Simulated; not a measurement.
# Computed properties of CuCl

CuCl:
```yaml
crystal:
  lattice:
    - [0.00000, 2.71160, 2.71160]
    - [2.71160, 0.00000, 2.71160]
    - [2.71160, 2.71160, 0.00000]
  atoms:
    - { symbol: Cu, position: [0.00000, 0.00000, 0.00000] }
    - { symbol: Cl, position: [0.75000, 0.75000, 0.75000] }
```

Space group F-43m (No. 216), zinc blende; conventional cell a = b = c = 5.423 Å, α = β = γ = 90.00°.

Method: the unnamed program at the PBE level (PAW). Structure relaxed to zero pressure with the same functional. Other levels are named where they apply.

Cell and energy:

| Property | Result |
|---|---|
| Volume per atom | 19.94 Å³ |
| Density | 4.12 g/cm³ |
| Formation energy from the elements (no fitted shifts) | -381 meV/atom |

Electronic structure:

| Quantity | Result |
|---|---|
| Band gap | 0.52 eV (direct) |
| Valence-band maximum | at Γ |
| Conduction-band minimum | at Γ |
| Electron effective mass | 0.22 mₑ (isotropic) |
| Hole effective mass, band 1 of 3 at the edge | 1.6 along [100], 6.6 along [110], 3.2 along [111] (mₑ) |
| Hole effective mass, band 2 of 3 at the edge | 1.6 along [100], 1.6 along [110], 3.2 along [111] (mₑ) |
| Hole effective mass, band 3 of 3 at the edge | 0.39 along [100], 0.33 along [110], 0.31 along [111] (mₑ) |

Mechanics:

| Item | Value |
|---|---|
| Bulk modulus (Birch–Murnaghan fit) | 48.9 GPa |
| Pressure derivative B′ | 5.1 |

Measured values beside these (the calculation is for a static lattice, so differences also hold thermal and zero-point effects unless the basis says static lattice):

| quantity | measured | PBE | basis and source |
|---|---|---|---|
| gap (eV) | 3.39 | 0.52 | 0 K or low temperature; 2 K; as given in arXiv:1206.3780 |
| a (Å) | 5.409 | 5.423 | 0 K or low temperature; extrapolated to low temperature; as given in arXiv:1206.3780 |
| B₀ (GPa) | 38.1 | 48.9 | temperature not stated; as given in Abhijith M. Gopakumar, M. K. Gupta, R. Mittal et al., Physical Chemistry Chemical Physics (2017), arXiv:1612.07068 |
| ΔH_f (eV/atom) | -0.71 | -0.38 | room temperature; 298 K; as given in CRC Handbook of Chemistry and Physics, Standard Thermodynamic Properties of Chemical Substances |

The PBE relaxation kept the symmetry of its start. No spin polarisation was allowed. The references are the lowest solids computed at this level, not always the standard phases (solids in place of the gases).

Potentials: the earlier of the program's two PAW sets.
